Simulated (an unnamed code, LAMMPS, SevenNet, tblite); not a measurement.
Ladder of methods for the elastic constant C11 of diamond

Reference value: 1081 GPa (measured, low temperature, zero-point motion not removed; as tabulated in Tanner et al. (2021), arXiv:2110.11888).

| level (code) | value (GPa) | cell (Å³/atom) | difference (%) |
|---|---|---|---|
| LCBOP C.lcbop (LAMMPS) | 1066 | 5.66 | -1.4 |
| GFN1-xTB (tblite) | 1067 | 5.57 | -1.3 |
| SevenNet-l3i5 | 812 | 5.69 | -25 |
| LDA (unnamed code) | 1105 | 5.51 | +2.2 |
| PBE (unnamed code) | 1051 | 5.70 | -2.8 |
| PBEsol (unnamed code) | 1071 | 5.61 | -0.9 |
| PBE-D3(BJ) (unnamed code) | 1068 | 5.63 | -1.2 |
| r²SCAN (unnamed code) | 1112 | 5.64 | +2.9 |
| HSE06 (unnamed code) | 1137 | 5.57 | +5.2 |

Leaving aside LCBOP C.lcbop (such potentials are often fitted to it): Once the reference is moved by up to 5.0 % (a margin picked here for doubts on the reference and the settings, and for temperature and zero-point motion) and values within 1.7 % count as equal, the nearest can be PBEsol (-0.9 %), PBE-D3(BJ) (-1.2 %), GFN1-xTB (-1.3 %), LDA (+2.2 %), PBE (-2.8 %), r²SCAN (+2.9 %) or HSE06 (+5.2 %). Of all the levels compared, SevenNet-l3i5 (-25 %) misses by most.

The measured value isn't corrected to a static lattice, so vibrations enter the comparison.  GFN1-xTB: the method was fitted mainly to molecules. GFN1-xTB: the run uses a supercell at the zone centre in place of a k mesh. PBE-D3(BJ): the dispersion coefficients are held fixed in the derivatives. Each level is taken at its own relaxed cell. Cutoffs and k meshes differ between the levels. The unnamed code's density-functional and Hartree–Fock values are scalar-relativistic unless marked +SOC, with PAW data made under PBE.

Empirical potentials (LCBOP C.lcbop) are fitted to chosen data: where that held the value shown, agreement is built in, and what lay outside the fit can be far off. Machine-learned potentials (SevenNet-l3i5) are trained on DFT data: agreement on a solid inside that data says little about other solids, but a large miss still counts against them.

Differences are worked out from the printed values.

The unnamed code is a quantum-chemistry and plane-wave program.
